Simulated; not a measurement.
Data:

Sb3Rh:
```
CELL_PARAMETERS angstrom
     -4.62391     4.62391     4.62391
      4.62391    -4.62391     4.62391
      4.62391     4.62391    -4.62391
ATOMIC_POSITIONS crystal
  Rh 0.50000 0.50000 0.50000
  Rh 0.00000 0.00000 0.50000
  Rh 0.50000 0.00000 0.00000
  Rh 0.00000 0.50000 0.00000
  Sb 0.49463 0.15505 0.33958
  Sb 0.81547 0.15505 0.66042
  Sb 0.50537 0.84495 0.66042
  Sb 0.18453 0.84495 0.33958
  Sb 0.33958 0.49463 0.15505
  Sb 0.66042 0.81547 0.15505
  Sb 0.66042 0.50537 0.84495
  Sb 0.33958 0.18453 0.84495
  Sb 0.15505 0.33958 0.49463
  Sb 0.15505 0.66042 0.81547
  Sb 0.84495 0.66042 0.50537
  Sb 0.84495 0.33958 0.18453
```

This is the PBEsol-relaxed structure.

Task: All from the unnamed program at the PBEsol level (PAW), unless another level is named. Estimate the electronic character.

Result: no gap, with almost no states at the Fermi level (zero-gap or semimetallic).

Task: What about the formation energy from the elements (no fitted shifts)?

Result: -0.41 eV/atom.

Task: What about the gap with spin–orbit coupling?

Result: none (metallic).

Space group Im-3. The workflow started from an entry of the Crystallography Open Database (COD). Whether it is the stable phase at ambient conditions was not checked. The cell was relaxed with PBEsol under the symmetry of its start; whether a distortion lowers the energy is not shown. The run is not spin-polarised. The measured gap is 0.80 eV (temperature not stated; as given in Sangtae Kim, Miso Lee, Changho Hong et al., Scientific Data (2020), doi:10.1038/s41597-020-00723-8), which this level misses. The references are the lowest solids computed at this level, not always the standard phases. Spin–orbit coupling is left out wherever it is not named.

Potentials: the later of the program's two PAW sets.
